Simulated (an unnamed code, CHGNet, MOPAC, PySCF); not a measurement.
## Lattice constant a of zinc-blende AlP: levels of theory against measurement

Reference value: 5.451 Å (measured, static lattice: zero-point anharmonic expansion removed; as tabulated in Mejia-Rodriguez and Trickey (2018), arXiv:1807.09216).

```
level (code)                                        value (Å)
-----------------------------------------------  ------------
PM6 semi-empirical Hartree-Fock (MOPAC) (MOPAC)         5.514
CHGNet 0.3.0 (CHGNet)                                   5.512
LDA (unnamed code)                                                ?
PBE (unnamed code)                                                ?
rVV10 (unnamed code)                                          5.516
HSE06 (unnamed code)                                          5.476
PBE0 (unnamed code)                                           5.473
Hartree–Fock (PySCF)                             5.516 ± 0.02
MP2 (PySCF)                                                 ?
```

Complete the blanks.


- LDA (unnamed code), value (Å): 5.434
- PBE (unnamed code), value (Å): 5.508
- MP2 (PySCF), value (Å): 5.414 ± 0.02

Errors against the reference: PM6 semi-empirical Hartree-Fock (MOPAC) +1.16 %, CHGNet 0.3.0 +1.12 %, LDA -0.31 %, PBE +1.05 %, rVV10 +1.19 %, HSE06 +0.46 %, PBE0 +0.40 %, Hartree–Fock +1.19 %, MP2 -0.68 %.

Nearest, and too close to rank with a margin of 0.10 % (twice that across the reference) picked here for doubts on the reference and the settings: LDA (-0.31 %), PBE0 (+0.40 %), HSE06 (+0.46 %). MP2 (-0.68 %) may be as near, within its bar of 0.02 Å. Farthest off, and again too close to rank: rVV10 (+1.19 %), Hartree–Fock (+1.19 %), PM6 (+1.16 %), CHGNet 0.3.0 (+1.12 %). Within 2 %: PM6 semi-empirical Hartree-Fock (MOPAC), CHGNet 0.3.0, LDA, PBE, rVV10, HSE06, PBE0, Hartree–Fock, MP2. The least costly first-principles kind among them: DFT without exact exchange (LDA, PBE, rVV10).

A ± on a computed value is a rough bar: the spread of its extrapolation, a floor set from checks against published values, or a statistical error. PM6 semi-empirical Hartree-Fock (MOPAC): the method was fitted mainly to molecules. PM6 semi-empirical Hartree-Fock (MOPAC): the run uses a supercell at the zone centre in place of a k mesh. Cutoffs and k meshes differ between the levels. The unnamed code's density-functional values are scalar-relativistic, with PAW data made under PBE. The Hartree–Fock and MP2 values from PySCF use pseudopotentials made for Hartree–Fock.

Machine-learned potentials (CHGNet 0.3.0) are trained on DFT data, which may include these solids.

Differences are worked out from the printed values.
